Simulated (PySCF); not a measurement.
# Isomers of C3H8S: computed energies against enthalpies of formation

**Experimental background.**

CRC Handbook of Chemistry and Physics lists, for the gas at 298.15 K: enthalpy of formation of `CC(C)S` (2-propanethiol) -76.2 kJ/mol; enthalpy of formation of `CCCS` (1-propanethiol) -67.8 kJ/mol; enthalpy of formation of `CCSC` (ethyl methyl sulfide) -59.6 kJ/mol.

The results are set against them at the end.

Differences of these values give the isomerisation enthalpies. Geometries: GFN2-xTB; runs in PySCF, gas phase, with a dispersion term only where the level names one. Total electronic energies (Eh):

| SMILES | PBE0/pcSseg-1 | PBE0/def2-SVPD |
| --- | --- | --- |
| CC(C)S | -517.00560 | -516.84282 |
| CCCS | -517.00344 | -516.84091 |
| CCSC | -517.00038 | -516.83585 |

Zero-point and thermal terms are left out, so the computed numbers are electronic energies.

**Comparison with experiment**

Relative to `CC(C)S`, the lowest by measurement, in kJ/mol (measured: enthalpies at 298.15 K; computed: electronic energies):

```
SMILES  measured  PBE0/pcSseg-1  PBE0/def2-SVPD
CC(C)S       0.0            0.0             0.0
  CCCS       8.4            5.7             5.0
  CCSC      16.6           13.7            18.3
```

Measured values: -76.2 kJ/mol (298.15 K; CRC Handbook of Chemistry and Physics) for the first row; the others come from the same table. Mean unsigned miss over the other isomers: PBE0/def2-SVPD 2.5, PBE0/pcSseg-1 2.8 kJ/mol. One conformer stands for `CC(C)S`, `CCCS` and `CCSC`, not necessarily the lowest, while the measurement averages over conformers. Where a level misses, the cause wasn't examined.

The values belong to the conformer `[CH3:1][CH:2]([CH3:3])[SH:4]`: H–S4–C2–C1 -62°.

Timing: 6 timed runs behind this (inputs of 12 atoms) took 4.6 to 22 s of wall time each (median 10 s), on one thread of AMD EPYC 9R14 or Arm Neoverse N1 (where recorded). For example: PBE0/pcSseg-1 NMR shielding (3 runs), 4.6 to 18 s each; TDDFT PBE0/def2-SVPD (2 runs), 12 to 22 s each. Each time covers all that its run computed. Some hosts were shared with other jobs.
